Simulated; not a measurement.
Question: HfS2 (CdI2 type, space group No. 164) is relaxed with DFT-LDA with PAW potentials. What lattice parameters of the conventional cell result?

Answer: a = 3.557 Å, c = 5.680 Å.

Question: Give the free coordinates with the occupied sites.

Answer: In one choice of origin and axes:

| atom | site | symmetry | x | y | z |
|---|---|---|---|---|---|
| Hf | 1a | -3m. | 0.0000 | 0.0000 | 0.0000 |
| S | 2d | 3m. | 0.3333 | 0.6667 | 0.2545 |

Question: Is it a metal or does it have a gap at this level?

Answer: A gap of 0.58 eV, indirect.

Measured, for comparison: gap (eV) 1.80 [fundamental, indirect; temperature not stated; as given in Miłosz Rybak, Tomasz Woźniak, Magdalena Birowska et al., Nanomaterials (2022), arXiv:2210.12074] against 0.58 (no spin–orbit coupling); a (Å) 3.635 [temperature not stated; as given in Torbjörn Björkman, The Journal of Chemical Physics (2014), arXiv:1406.2436] against 3.557; c (Å) 5.830 [temperature not stated; as given in Torbjörn Björkman, The Journal of Chemical Physics (2014), arXiv:1406.2436] against 5.680. The calculation is for a static lattice.

Space group P-3m1 (CdI2 type). The cell was relaxed with LDA under the symmetry of its start; phonons on a q-mesh show no instability. No spin polarisation was allowed. A crystal of weakly bound layers computed without a dispersion correction: the cell and the soft elastic constants depend strongly on that. Scalar-relativistic: spin–orbit coupling is off unless named, which matters more the heavier the elements.

Potentials: the later of the program's two PAW sets.
